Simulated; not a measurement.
With plane-wave PAW r²SCAN, GaSe in the hexagonal phase (P6_3/mmc; Ga on 4f, Se on 4f) relaxes to a = 3.772 Å, c = 16.693 Å. Ga has 3 nearest neighbours from 2.46 Å (trigonal pyramidal); Se has 3 nearest neighbours from 2.46 Å (trigonal pyramidal). Its formation energy from the elements is -0.69 eV/atom, with no fitted shifts.

It is gapped at this level: 1.60 eV (direct). The valence maximum lies at Γ and the conduction minimum at Γ.

Measured, for comparison: gap (eV) 2.02 [temperature not stated; as given in Sangtae Kim, Miso Lee, Changho Hong et al., Scientific Data (2020), doi:10.1038/s41597-020-00723-8] against 1.60 (no spin–orbit coupling). The calculation is for a static lattice.

The r²SCAN relaxation kept the symmetry of its start. A crystal of weakly bound layers computed without a dispersion correction: the cell and the soft elastic constants depend strongly on that. The references are the lowest solids computed at this level, not always the standard phases. Spin–orbit coupling is left out wherever it is not named.

Potentials: the earlier of the program's two PAW sets. The files were generated under PBE; for other functionals the program regenerates the frozen cores, and for LDA and PBEsol the local potential too.
